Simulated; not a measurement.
**C₂H₄ClNS: single points with varied inputs**

Aim: run C₂H₄ClNS under a spread of inputs, and see what each costs and gives.

The runs use an electronic-structure code, Gaussian basis; the settings change from run to run.

## Step 1: The geometry

An earlier PBE0-D4 in a triple-zeta def2 set relaxation fixed the geometry.

SMILES `C/N=C(/S)Cl`, 9 atoms, charge 0, spin multiplicity 1.

Atoms are counted from 1 here; the program's logs count them from 0.

Bond lengths: C1–N2 1.434 Å, C1–H6 1.094 Å, C1–H7 1.093 Å, C1–H8 1.093 Å, N2–C3 1.241 Å, C3–S4 1.750 Å, C3–Cl5 1.771 Å, S4–H9 1.345 Å. Angles: N2–C1–H6 113.6°, N2–C1–H7 108.8°, N2–C1–H8 108.8°, H6–C1–H7 109.2°, H6–C1–H8 109.2°, H7–C1–H8 107.1°, C1–N2–C3 124.1°, N2–C3–S4 125.1°, N2–C3–Cl5 125.8°, S4–C3–Cl5 109.1°, C3–S4–H9 93.9°.

## Step 2: PBE/pcseg-2

The input, in.yaml:

```yaml
crystal:
  periodic: [false, false, false]
  atoms:
    - {symbol: C, position_ang: [1.052622, 0.673648, 0.643375]}
    - {symbol: N, position_ang: [-0.026979, -0.248018, 0.438258]}
    - {symbol: C, position_ang: [-0.664631, -0.348682, -0.621968]}
    - {symbol: S, position_ang: [-1.984914, -1.462543, -0.900045]}
    - {symbol: Cl, position_ang: [-0.391829, 0.603242, -2.090177]}
    - {symbol: H, position_ang: [1.272253, 1.292635, -0.231338]}
    - {symbol: H, position_ang: [1.947567, 0.110649, 0.919553]}
    - {symbol: H, position_ang: [0.806582, 1.320431, 1.489150]}
    - {symbol: H, position_ang: [-1.922171, -1.987664, 0.336091]}
basis:
  gaussian: {orbitals: pcseg-2}
hamiltonian: {xc: {name: PBE}}
output: {forces: true}
```

Started as:

```console
dft run in.yaml --threads 4 --pin off --events-out ev --progress --plain --max-ram 10444MiB
```

The log of the run, cut to the lines that bear on the results:

```text
Functional definition: PBE
  name "PBE"
  cite "Perdew, Burke & Ernzerhof, Phys. Rev. Lett. 77, 3865 (1996) doi:10.1103/PhysRevLett.77.3865"
  parent pbe
[...]
1200 factors; their error is unknown
[...]
mean field -26975.28050521 eV, -991.3232740647 hartree, gradient 5.0e-5 eV, S^2 0.000000; 0 other end points of the search recorded, 0 dependent functions left out
[...]
reference -26975.28055039 eV, -991.3232757251 hartree; 28, 28 occupied and 186, 186 virtual orbitals, 1200 factors
Total energy: -26975.28055039 eV, -991.3232757251 hartree
Atom 0 at     1.052622     0.673648     0.643375 Å, force     0.046671     0.007989     0.075857 eV/Å
Atom 1 at    -0.026979    -0.248018     0.438258 Å, force     0.303918    -0.063233     0.737424 eV/Å
Atom 2 at    -0.664631    -0.348682    -0.621968 Å, force    -0.340672    -0.171988    -0.309856 eV/Å
Atom 3 at    -1.984914    -1.462543    -0.900045 Å, force    -0.315619    -0.134074    -0.347663 eV/Å
Atom 4 at    -0.391829     0.603242    -2.090177 Å, force     0.064136     0.297176    -0.502591 eV/Å
Atom 5 at     1.272253     1.292635    -0.231338 Å, force     0.052543     0.135704    -0.182307 eV/Å
Atom 6 at     1.947567     0.110649     0.919553 Å, force     0.199143    -0.090514     0.071012 eV/Å
Atom 7 at     0.806582     1.320431     1.489150 Å, force    -0.019693     0.141454     0.180051 eV/Å
Atom 8 at    -1.922171    -1.987664     0.336091 Å, force     0.009574    -0.122516     0.278074 eV/Å
Dipole moment:     0.118528     0.004024     0.228212 e Å
```

Wall time 1.6 s (4 threads of Arm Neoverse V2, shared host); peak memory 0.25 GiB.

Largest force 0.800 eV/Å, dipole 1.24 D.

## Step 3: r2SCAN/cc-pVTZ

Set apart from the defaults: density fitting with cc-pVTZ-jkfit, D4 dispersion, the search for lower states set to light.

in.yaml, as its differences from that of step 2:

```diff
@@ -13,4 +13,5 @@
 basis:
-  gaussian: {orbitals: pcseg-2}
-hamiltonian: {xc: {name: PBE}}
+  gaussian: {orbitals: cc-pVTZ, fitting: {mean_field: cc-pVTZ-jkfit}}
+hamiltonian: {xc: {name: r2SCAN}, dispersion: d4}
+scf: {lower_state_search: light}
 output: {forces: true}
```

The command is unchanged.

The log of the run, cut to the lines that bear on the results:

```text
Functional definition: r2SCAN
  name "r2SCAN"
  cite "Furness, Kaplan, Ning, Perdew & Sun, J. Phys. Chem. Lett. 11, 8208 (2020) doi:10.1021/acs.jpclett.0c02405"
  cite "Furness, Kaplan, Ning, Perdew & Sun, J. Phys. Chem. Lett. 11, 9248 (2020) doi:10.1021/acs.jpclett.0c03077"
  parent r2scan
[...]
599 factors; integrals over basis functions are off by at most 7.2e-1 eV
[...]
mean field -26985.48313940 eV, -991.6982139556 hartree, gradient 7.0e-5 eV, S^2 0.000000; 0 other end points of the search recorded, 0 dependent functions left out
[...]
reference -26985.48315004 eV, -991.6982143465 hartree; 28, 28 occupied and 186, 186 virtual orbitals, 599 factors
Total energy: -26985.53885536 eV, -991.7002614793 hartree
Atom 0 at     1.052622     0.673648     0.643375 Å, force     0.159132     0.132464     0.037003 eV/Å
Atom 1 at    -0.026979    -0.248018     0.438258 Å, force     0.051235    -0.104439     0.319916 eV/Å
Atom 2 at    -0.664631    -0.348682    -0.621968 Å, force    -0.070797    -0.098248     0.073402 eV/Å
Atom 3 at    -1.984914    -1.462543    -0.900045 Å, force    -0.193432    -0.124150    -0.124902 eV/Å
Atom 4 at    -0.391829     0.603242    -2.090177 Å, force     0.053651     0.238361    -0.399195 eV/Å
Atom 5 at     1.272253     1.292635    -0.231338 Å, force    -0.001999    -0.007693     0.012947 eV/Å
Atom 6 at     1.947567     0.110649     0.919553 Å, force    -0.010072     0.014759     0.004071 eV/Å
Atom 7 at     0.806582     1.320431     1.489150 Å, force     0.013288    -0.010035    -0.007787 eV/Å
Atom 8 at    -1.922171    -1.987664     0.336091 Å, force    -0.001006    -0.041020     0.084546 eV/Å
Dipole moment:     0.117778    -0.001289     0.237919 e Å
```

It took 2.8 s on 4 threads of Arm Neoverse V2, shared host; peak memory 0.29 GiB.

Largest force 0.468 eV/Å, dipole 1.28 D.

## Step 4: B2GP-PLYP/6-31G

Set apart from the defaults: relativity set to none.

in.yaml, as its differences from that of step 3:

```diff
@@ -13,5 +13,4 @@
 basis:
-  gaussian: {orbitals: cc-pVTZ, fitting: {mean_field: cc-pVTZ-jkfit}}
-hamiltonian: {xc: {name: r2SCAN}, dispersion: d4}
-scf: {lower_state_search: light}
+  gaussian: {orbitals: 6-31G}
+hamiltonian: {xc: {name: B2GP-PLYP}, pseudopotentials: {relativity: none}}
 output: {forces: true}
```

Launched as before.

The log of the run, cut to the lines that bear on the results:

```text
Functional definition: B2GP-PLYP
  name "B2GP-PLYP"
  cite "Karton, Tarnopolsky, Lamère, Schatz & Martin, J. Phys. Chem. A 112, 12868 (2008) doi:10.1021/jp801805p"
  cite "Becke, Phys. Rev. A 38, 3098 (1988) doi:10.1103/PhysRevA.38.3098"
  cite "Lee, Yang & Parr, Phys. Rev. B 37, 785 (1988) doi:10.1103/PhysRevB.37.785"
[...]
795 factors; integrals over basis functions are off by at most 2.6e-4 eV
[...]
mean field -26959.01346174 eV, -990.7254712433 hartree, gradient 4.7e-6 eV, S^2 0.000000; 0 other end points of the search recorded, 0 dependent functions left out
13 core orbitals not correlated: weight in the atoms' cores, before any rotation towards them, 1.000 or more for the frozen orbitals, at most 0.000 for the correlated occupied ones
reference -26959.01356772 eV, -990.7254751379 hartree; 15, 15 occupied and 33, 33 virtual orbitals, 795 factors
second order -12.79202246 eV of doubles, -0.00000000 eV of singles
[...]
Total energy: -26963.61869580 eV, -990.8947104735 hartree
Atom 0 at     1.052622     0.673648     0.643375 Å, force     0.858583     0.547864     0.554989 eV/Å
Atom 1 at    -0.026979    -0.248018     0.438258 Å, force     0.181933    -0.273987     0.939050 eV/Å
Atom 2 at    -0.664631    -0.348682    -0.621968 Å, force     0.019446    -0.160465     0.384122 eV/Å
Atom 3 at    -1.984914    -1.462543    -0.900045 Å, force    -1.433329    -1.049722    -0.641247 eV/Å
Atom 4 at    -0.391829     0.603242    -2.090177 Å, force     0.390547     1.233015    -1.830254 eV/Å
Atom 5 at     1.272253     1.292635    -0.231338 Å, force     0.038005     0.014755     0.045122 eV/Å
Atom 6 at     1.947567     0.110649     0.919553 Å, force     0.005790     0.023812    -0.032323 eV/Å
Atom 7 at     0.806582     1.320431     1.489150 Å, force     0.008573     0.020850    -0.033855 eV/Å
Atom 8 at    -1.922171    -1.987664     0.336091 Å, force    -0.069549    -0.356121     0.614395 eV/Å
Dipole moment:     0.213182     0.039717     0.341531 e Å
```

It took 1.6 s on 4 threads of Arm Neoverse V2, shared host.

Largest force 2.241 eV/Å, dipole 1.94 D.

## Step 5: wPBEh/6-31G

Set apart from the defaults: unrestricted orbitals, atoms shaken by 0.03 Å, the search for lower states set to light.

The input, in.yaml:

```yaml
crystal:
  periodic: [false, false, false]
  atoms:
    - {symbol: C, position_ang: [1.092347, 0.702105, 0.631157]}
    - {symbol: N, position_ang: [-0.048318, -0.226229, 0.448912]}
    - {symbol: C, position_ang: [-0.620108, -0.342979, -0.660312]}
    - {symbol: S, position_ang: [-1.968875, -1.415172, -0.931812]}
    - {symbol: Cl, position_ang: [-0.363931, 0.621448, -2.101359]}
    - {symbol: H, position_ang: [1.245362, 1.306817, -0.259316]}
    - {symbol: H, position_ang: [1.947976, 0.081524, 0.884444]}
    - {symbol: H, position_ang: [0.779501, 1.326241, 1.477082]}
    - {symbol: H, position_ang: [-1.898140, -2.015706, 0.338938]}
basis:
  gaussian: {orbitals: 6-31G}
magnetization: {spin_polarized: true, initial_magnetization: 0}
hamiltonian: {xc: {name: wPBEh}}
scf: {lower_state_search: light}
output: {forces: true}
```

Same command.

The log of the run, cut to the lines that bear on the results:

```text
Functional definition: wPBEh
  name "wPBEh"
  cite "Heyd, Scuseria & Ernzerhof, J. Chem. Phys. 118, 8207 (2003) doi:10.1063/1.1564060"
  cite "Krukau, Vydrov, Izmaylov & Scuseria, J. Chem. Phys. 125, 224106 (2006) doi:10.1063/1.2404663"
  cite "Heyd & Scuseria, J. Chem. Phys. 120, 7274 (2004) doi:10.1063/1.1668634"
  cite "Ernzerhof & Perdew, J. Chem. Phys. 109, 3313 (1998) doi:10.1063/1.476928"
  cite "Perdew, Burke & Ernzerhof, Phys. Rev. Lett. 77, 3865 (1996) doi:10.1103/PhysRevLett.77.3865"
  parent pbe
[...]
795 factors; integrals over basis functions are off by at most 2.8e-4 eV
99 factors; integrals over basis functions are off by at most 2.9e-7 eV
[...]
mean field -26971.94336220 eV, -991.2006363211 hartree, gradient 6.8e-5 eV, S^2 0.000000; 0 other end points of the search recorded, 0 dependent functions left out
[...]
reference -26971.94338948 eV, -991.2006373235 hartree; 28, 28 occupied and 33, 33 virtual orbitals, 795 factors
Total energy: -26971.94338948 eV, -991.2006373235 hartree
Atom 0 at     1.092347     0.702105     0.631157 Å, force    -1.380443    -0.499070     0.492284 eV/Å
Atom 1 at    -0.048318    -0.226229     0.448912 Å, force     1.026801     0.226955    -0.178530 eV/Å
Atom 2 at    -0.620108    -0.342979    -0.660312 Å, force    -0.081057    -0.019755     1.560156 eV/Å
Atom 3 at    -1.968875    -1.415172    -0.931812 Å, force    -1.303270    -1.614686     0.443153 eV/Å
Atom 4 at    -0.363931     0.621448    -2.101359 Å, force     0.558962     1.098469    -1.689212 eV/Å
Atom 5 at     1.245362     1.306817    -0.259316 Å, force     0.387220     0.183508    -0.022545 eV/Å
Atom 6 at     1.947976     0.081524     0.884444 Å, force     0.299474     0.241713     0.089114 eV/Å
Atom 7 at     0.779501     1.326241     1.477082 Å, force     0.563324     0.086106    -0.048286 eV/Å
Atom 8 at    -1.898140    -2.015706     0.338938 Å, force    -0.071011     0.296760    -0.646134 eV/Å
Dipole moment:     0.229845     0.045389     0.299372 e Å
```

It took 1.4 s on 4 threads of Arm Neoverse V2, shared host.

Largest force 2.122 eV/Å, dipole 1.83 D, ⟨S²⟩ 0.000.

## Step 6: wB97M-V/def2-TZVPD

Options: a point charge of 2.00 e beside it, high accuracy.

The input, in.yaml:

```yaml
crystal:
  periodic: [false, false, false]
  atoms:
    - {symbol: C, position_ang: [1.052622, 0.673648, 0.643375]}
    - {symbol: N, position_ang: [-0.026979, -0.248018, 0.438258]}
    - {symbol: C, position_ang: [-0.664631, -0.348682, -0.621968]}
    - {symbol: S, position_ang: [-1.984914, -1.462543, -0.900045]}
    - {symbol: Cl, position_ang: [-0.391829, 0.603242, -2.090177]}
    - {symbol: H, position_ang: [1.272253, 1.292635, -0.231338]}
    - {symbol: H, position_ang: [1.947567, 0.110649, 0.919553]}
    - {symbol: H, position_ang: [0.806582, 1.320431, 1.489150]}
    - {symbol: H, position_ang: [-1.922171, -1.987664, 0.336091]}
basis:
  gaussian: {orbitals: def2-TZVPD, point_charges: [{charge: 2.00, position_ang: [4.955, 0.029, -0.185]}]}
hamiltonian: {xc: {name: wB97M-V}}
accuracy: high
```

Same command.

The log of the run, cut to the lines that bear on the results:

```text
Functional definition: wB97M-V
  name "wB97M-V"
  cite "Mardirossian & Head-Gordon, J. Chem. Phys. 144, 214110 (2016) doi:10.1063/1.4952647"
  cite "Becke, J. Chem. Phys. 107, 8554 (1997) doi:10.1063/1.475007"
  cite "Vydrov & Van Voorhis, J. Chem. Phys. 133, 244103 (2010) doi:10.1063/1.3521275"
  # Of w^i u^j: cxij and so on, Table III.
[...]
  gx(w, u) = 1 - cx + cx01*u + cx10*w
  gss(w, u) = css00 + css04*u^4 + css10*w + css20*w^2 + css43*w^4*u^3
  gos(w, u) = cos00 + cos10*w + (cos20 + cos21*u)*w^2 + (cos60 + cos61*u)*w^6
[...]
      + integral(e_c_pw_mod_opposite_spin*gos(b97_w_opposite, b97_u_opposite)) + vv10(b, c)
3917 factors; integrals over basis functions are off by at most 4.0e-9 eV
627 factors; integrals over basis functions are off by at most 1.9e-9 eV
[...]
mean field -26986.74708729 eV, -991.7446631836 hartree, gradient 8.5e-8 eV, S^2 0.000000; 0 other end points of the search recorded, 0 dependent functions left out
reference -26986.74709591 eV, -991.7446635005 hartree; 28, 28 occupied and 211, 211 virtual orbitals, 3917 factors
Total energy: -26986.74709591 eV, -991.7446635005 hartree
```

Wall time 74 s (4 threads of Arm Neoverse V2, shared host); peak memory 2.3 GiB.

(Continued in part 2 of 2.)
